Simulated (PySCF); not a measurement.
# HCl: electronic structure in real space, part 3 of 4

For HCl, the scripts below pull one bond apart with RHF, UHF and CASSCF, see where an electron leaves and enters, analyse its density (charges, bond critical points, surface potential), compute its lowest excited states and localise its valence orbitals.

PySCF 2.14.0; Gaussian basis, gas phase. The steps go on from the part before.

## Step 5: Density, bond paths and surface potential (B3LYP/def2-svpd)

File input.py:

```python
import numpy as np
from pyscf import gto, scf, dft
from pyscf.scf import atom_ks, atom_hf
from scipy.linalg import block_diag

def solve(mol, dm0=None, hcore=None):
    mf = (dft.UKS if mol.spin else dft.RKS)(mol, xc='b3lyp')
    mf.grids.level = 3
    mf = mf.density_fit(auxbasis='def2-universal-jkfit')
    mf.conv_tol, mf.max_cycle = 1e-8, 80
    if hcore is not None:
        mf.get_hcore = lambda *args: hcore
    mf.kernel(dm0)
    if not mf.converged:
        mf = mf.newton().run(mf.mo_coeff, mf.mo_occ, max_cycle=30)
    assert mf.converged, 'SCF not converged'
    return mf

mol = gto.M(atom='''
Cl     0.07095     0.00000     0.00000
H     -1.20607     0.00000     0.00000
''', basis='def2-svpd', charge=0, spin=0, verbose=4)
mf = solve(mol)
mf.analyze()
# spherically averaged free atoms, for the promolecule
atm = atom_ks.get_atm_nrks(mol, xc='b3lyp')
pro = block_diag(*[(atm[a[0]][2] * atm[a[0]][3]) @ atm[a[0]][2].T for a in mol._atom])
np.savez('result.npz', e=mf.e_tot, c=mf.mo_coeff, occ=mf.mo_occ, eps=mf.mo_energy, pro=pro, dip=mf.dip_moment(verbose=0), s2=mf.spin_square()[0])
```

Started as:

```
> OMP_NUM_THREADS=1 python input.py
```

Log:

```text
[ENV] PYSCF_TMPDIR <dir>
[ENV] PYSCF_MAX_MEMORY 1650
[INPUT] verbose = 4
[INPUT] num. atoms = 2
[INPUT] num. electrons = 18
[INPUT] charge = 0
[INPUT] spin (= nelec alpha-beta = 2S) = 0
[INPUT] symmetry False subgroup None
[INPUT] Mole.unit = angstrom
[INPUT] Symbol           X                Y                Z      unit          X                Y                Z       unit  Magmom
[INPUT]  1 Cl     0.070950000000   0.000000000000   0.000000000000 AA    0.134076068538   0.000000000000   0.000000000000 Bohr   0.0
[INPUT]  2 H     -1.206070000000   0.000000000000   0.000000000000 AA   -2.279141987054   0.000000000000   0.000000000000 Bohr   0.0

nuclear repulsion = 7.04453539148956
number of shells = 15
number of NR pGTOs = 55
number of NR cGTOs = 35
basis = def2-svpd
ecp = {}

******** <class 'pyscf.df.df_jk.DFRKS'> ********
method = DFRKS
initial guess = minao
damping factor = 0
level_shift factor = 0
DIIS = <class 'pyscf.scf.diis.CDIIS'>
diis_start_cycle = 1
diis_space = 8
diis_damp = 0
SCF conv_tol = 1e-08
SCF conv_tol_grad = None
SCF max_cycles = 80
direct_scf = False
XC library pyscf.dft.libxc version 7.0.0
    S. Lehtola, C. Steigemann, M. J.T. Oliveira, and M. A.L. Marques.,  SoftwareX 7, 1–5 (2018)
XC functionals = b3lyp
    P. J. Stephens, F. J. Devlin, C. F. Chabalowski, and M. J. Frisch.,  J. Phys. Chem. 98, 11623 (1994)
radial grids:
    Treutler-Ahlrichs [JCP 102, 346 (1995); DOI:10.1063/1.469408] (M4) radial grids

becke partition: Becke, JCP 88, 2547 (1988); DOI:10.1063/1.454033
pruning grids: <function nwchem_prune at 0x763f96863600>
grids dens level: 3
symmetrized grids: False
atomic radii adjust function: <function treutler_atomic_radii_adjust at 0x763f96863ba0>
small_rho_cutoff = 0
Set gradient conv threshold to 0.0001
Initial guess from minao.
tot grids = 28688
******** <class 'pyscf.df.df.DF'> ********
auxbasis = def2-universal-jkfit
init E= -460.630119684873
  HOMO = -0.370944512998837  LUMO = -0.0248768775394121  gap/eV = 9.41698
cycle= 1 E= -460.672852959385  delta_E= -0.0427  |g|= 0.173  |ddm|= 0.997
  HOMO = -0.309628980149114  LUMO = -0.0147345575885574  gap/eV = 8.02449
cycle= 2 E= -460.673203328959  delta_E= -0.00035  |g|= 0.184  |ddm|= 0.391
  HOMO = -0.340436453642975  LUMO = -0.0150154844809305  gap/eV = 8.85516
cycle= 3 E= -460.683020311609  delta_E= -0.00982  |g|= 0.006  |ddm|= 0.203
  HOMO = -0.340713447968046  LUMO = -0.0140847922006042  gap/eV = 8.88802
cycle= 4 E= -460.68302817191  delta_E= -7.86e-06  |g|= 0.00151  |ddm|= 0.00686
  HOMO = -0.340492144852861  LUMO = -0.013917620858733  gap/eV = 8.88655
cycle= 5 E= -460.683028800061  delta_E= -6.28e-07  |g|= 0.000424  |ddm|= 0.00166
  HOMO = -0.340586438251175  LUMO = -0.0139822065488184  gap/eV = 8.88735
cycle= 6 E= -460.683028851724  delta_E= -5.17e-08  |g|= 1.69e-05  |ddm|= 0.000447
  HOMO = -0.340584760515202  LUMO = -0.0139786569158042  gap/eV = 8.88740
cycle= 7 E= -460.683028851844  delta_E= -1.19e-10  |g|= 5.88e-07  |ddm|= 2.14e-05
  HOMO = -0.340584803852251  LUMO = -0.0139788105962588  gap/eV = 8.88740
Extra cycle  E= -460.683028851844  delta_E= -1.71e-13  |g|= 4.34e-07  |ddm|= 1.36e-06
converged SCF energy = -460.683028851844
**** SCF Summaries ****
Total Energy =                        -460.683028851843801
Nuclear Repulsion Energy =               7.044535391489561
One-electron Energy =                 -649.557137096067095
Two-electron Energy =                  181.829572852733747
Two-electron Coulomb Energy =          210.423668875088367
DFT Exchange-Correlation Energy =      -28.594096022354620
HOMO-LUMO gap [eV] =                     8.887401758934313
**** MO energy ****
MO #1   energy= -101.531473715645  occ= 2
MO #2   energy= -9.48322393126728  occ= 2
MO #3   energy= -7.25196734577349  occ= 2
MO #4   energy= -7.24253754575726  occ= 2
MO #5   energy= -7.24253754575725  occ= 2
MO #6   energy= -0.853742097521527 occ= 2
MO #7   energy= -0.481493974215813 occ= 2
MO #8   energy= -0.340584803852253 occ= 2
MO #9   energy= -0.340584803852251 occ= 2
MO #10  energy= -0.0139788105962588 occ= 0
MO #11  energy= 0.0655914482574724 occ= 0
MO #12  energy= 0.0723348267061623 occ= 0
MO #13  energy= 0.0834102747152796 occ= 0
MO #14  energy= 0.0834102747152811 occ= 0
MO #15  energy= 0.162365921087125  occ= 0
MO #16  energy= 0.162365921087128  occ= 0
MO #17  energy= 0.209245542875965  occ= 0
MO #18  energy= 0.209245543611629  occ= 0
MO #19  energy= 0.303349506446771  occ= 0
MO #20  energy= 0.305700107655255  occ= 0
MO #21  energy= 0.349028805052144  occ= 0
MO #22  energy= 0.349028805052176  occ= 0
MO #23  energy= 0.615331688776247  occ= 0
MO #24  energy= 0.774839921049654  occ= 0
MO #25  energy= 0.892459472545098  occ= 0
MO #26  energy= 0.892459472545099  occ= 0
MO #27  energy= 0.9365238648546    occ= 0
MO #28  energy= 0.936523916215292  occ= 0
MO #29  energy= 1.05152409889157   occ= 0
MO #30  energy= 1.05152409889158   occ= 0
MO #31  energy= 1.05608881952739   occ= 0
MO #32  energy= 1.37317586368413   occ= 0
MO #33  energy= 1.65850348035929   occ= 0
MO #34  energy= 1.65850348035929   occ= 0
MO #35  energy= 2.29905890759083   occ= 0
 ** Mulliken pop on meta-lowdin orthogonal AOs  **
 ** Mulliken pop  **
pop of  0 Cl 1s           2.00000
pop of  0 Cl 2s           1.99981
pop of  0 Cl 3s           1.85670
pop of  0 Cl 4s           0.00426
pop of  0 Cl 5s           0.00019
pop of  0 Cl 2px          1.99989
pop of  0 Cl 2py          1.99994
pop of  0 Cl 2pz          1.99994
pop of  0 Cl 3px          1.32030
pop of  0 Cl 3py          1.99539
pop of  0 Cl 3pz          1.99539
pop of  0 Cl 4px          0.00818
pop of  0 Cl 4py          0.00019
pop of  0 Cl 4pz          0.00019
pop of  0 Cl 5px          0.00002
pop of  0 Cl 5py          0.00006
pop of  0 Cl 5pz          0.00006
pop of  0 Cl 3dxy         0.00173
pop of  0 Cl 3dyz         0.00000
pop of  0 Cl 3dz^2        0.00216
pop of  0 Cl 3dxz         0.00173
pop of  0 Cl 3dx2-y2      0.00648
pop of  0 Cl 4dxy         0.00032
pop of  0 Cl 4dyz         0.00000
pop of  0 Cl 4dz^2        0.00008
pop of  0 Cl 4dxz         0.00032
pop of  0 Cl 4dx2-y2      0.00024
pop of  1 H 1s            0.77573
pop of  1 H 2s            0.02008
pop of  1 H 2px           0.00376
pop of  1 H 2py           0.00237
pop of  1 H 2pz           0.00237
pop of  1 H 3px           0.00212
pop of  1 H 3py           0.00000
pop of  1 H 3pz           0.00000
 ** Mulliken atomic charges  **
charge of    0Cl =     -0.19355
charge of    1H =      0.19355
Dipole moment(X, Y, Z, Debye): -1.12622,  0.00000,  0.00000
Spherically averaged atomic KS for {'Cl', 'H'}

******** <class 'pyscf.scf.atom_ks.AtomSphAverageRKS'> ********
method = AtomSphAverageRKS
initial guess = vsap
damping factor = 0
level_shift factor = 0
diis_start_cycle = 1
diis_space = 12
SCF conv_tol = 1e-09
SCF conv_tol_grad = None
SCF max_cycles = 50
direct_scf = True
direct_scf_tol = 1e-13
XC library pyscf.dft.libxc version 7.0.0
    S. Lehtola, C. Steigemann, M. J.T. Oliveira, and M. A.L. Marques.,  SoftwareX 7, 1–5 (2018)
XC functionals = b3lyp
    P. J. Stephens, F. J. Devlin, C. F. Chabalowski, and M. J. Frisch.,  J. Phys. Chem. 98, 11623 (1994)
radial grids:
    Treutler-Ahlrichs [JCP 102, 346 (1995); DOI:10.1063/1.469408] (M4) radial grids

becke partition: Becke, JCP 88, 2547 (1988); DOI:10.1063/1.454033
pruning grids: <function nwchem_prune at 0x763f96863600>
grids dens level: 3
symmetrized grids: False
atomic radii adjust function: <function treutler_atomic_radii_adjust at 0x763f96863ba0>
User specified grid scheme (100, 434)
small_rho_cutoff = 0
Set gradient conv threshold to 3.16228e-05
tot grids = 23744
init E= -452.923000945228
cycle= 1 E= -452.924902597898  delta_E= -0.0019  |g|=    0  |ddm|= 0.189
cycle= 2 E= -452.92529271802  delta_E= -0.00039  |g|=    0  |ddm|= 0.123
cycle= 3 E= -452.925709931332  delta_E= -0.000417  |g|=    0  |ddm|= 0.0606
cycle= 4 E= -452.925717597119  delta_E= -7.67e-06  |g|=    0  |ddm|= 0.0169
cycle= 5 E= -452.925725752698  delta_E= -8.16e-06  |g|=    0  |ddm|= 0.00848
cycle= 6 E= -452.925725898932  delta_E= -1.46e-07  |g|=    0  |ddm|= 0.00234
cycle= 7 E= -452.925726054165  delta_E= -1.55e-07  |g|=    0  |ddm|= 0.00117
cycle= 8 E= -452.925726056951  delta_E= -2.79e-09  |g|=    0  |ddm|= 0.000323
cycle= 9 E= -452.925726059971  delta_E= -3.02e-09  |g|=    0  |ddm|= 0.000119
cycle= 10 E= -452.925726059935  delta_E= 3.65e-11  |g|=    0  |ddm|= 3.96e-05
Extra cycle  E= -452.925726059975  delta_E= -4.04e-11  |g|=    0  |ddm|= 3.88e-05
Atomic HF for atom  Cl  converged. SCF energy = -452.925726059975

******** <class 'pyscf.scf.atom_ks.AtomSphAverageRKS'> ********
method = AtomSphAverageRKS
initial guess = vsap
damping factor = 0
level_shift factor = 0
diis_start_cycle = 1
diis_space = 12
SCF conv_tol = 1e-09
SCF conv_tol_grad = None
SCF max_cycles = 50
direct_scf = True
direct_scf_tol = 1e-13
XC library pyscf.dft.libxc version 7.0.0
    S. Lehtola, C. Steigemann, M. J.T. Oliveira, and M. A.L. Marques.,  SoftwareX 7, 1–5 (2018)
XC functionals = b3lyp
    P. J. Stephens, F. J. Devlin, C. F. Chabalowski, and M. J. Frisch.,  J. Phys. Chem. 98, 11623 (1994)
radial grids:
    Treutler-Ahlrichs [JCP 102, 346 (1995); DOI:10.1063/1.469408] (M4) radial grids

becke partition: Becke, JCP 88, 2547 (1988); DOI:10.1063/1.454033
pruning grids: <function nwchem_prune at 0x763f96863600>
grids dens level: 3
symmetrized grids: False
atomic radii adjust function: <function treutler_atomic_radii_adjust at 0x763f96863ba0>
User specified grid scheme (100, 434)
small_rho_cutoff = 0
Set gradient conv threshold to 3.16228e-05
tot grids = 26240
init E= 6.60727448651662
cycle= 1 E= 6.59879150067024  delta_E= -0.00848  |g|=    0  |ddm|= 0.231
cycle= 2 E= 6.59870520628662  delta_E= -8.63e-05  |g|=    0  |ddm|= 0.0232
cycle= 3 E= 6.59870408899074  delta_E= -1.12e-06  |g|=    0  |ddm|= 0.00264
cycle= 4 E= 6.59870407479674  delta_E= -1.42e-08  |g|=    0  |ddm|= 0.000298
cycle= 5 E= 6.59870407461602  delta_E= -1.81e-10  |g|=    0  |ddm|= 3.36e-05
Extra cycle  E= 6.59870407461372  delta_E= -2.3e-12  |g|=    0  |ddm|= 3.79e-06
Atomic HF for atom  H  converged. SCF energy = 6.59870407461372
```

It took 1.2 s on 1 thread of Intel Xeon 6975P-C (Granite Rapids), shared host; peak memory 0.19 GiB.

## Step 6: Analysis of result.npz

Deformation density: the molecule less spherical free atoms.

Cl1–H2: +0.53 e/Å³ at the bond critical point (bond length 1.28 Å). In all, 0.4 electrons are displaced relative to the promolecule.

The highest Hirshfeld charge is on H2 (+0.11 e), the lowest on Cl1 (−0.11 e).

Topology of the density (QTAIM).

2 nuclei, 1 bond, 0 ring and 0 cage critical points: 2 − 1 + 0 − 0 = 1, as the Poincaré–Hopf relation requires.

```csv
bond,length (Å),ρ (a.u.),∇²ρ (a.u.),ε,H (a.u.)
Cl1–H2,1.277,0.250,−0.96,0.00,−0.286
```

Shared-shell (covalent): ρ = 0.250, ∇²ρ = −0.96, H = −0.286 a.u.

On the 0.001 a.u. surface of the density.

The lowest local ionisation energy is 10.0 eV, 2.1 Å from Cl1, and at symmetry-equivalent points. For comparison, the highest occupied orbital lies at −9.3 eV.

(Continued in part 4 of 4.)
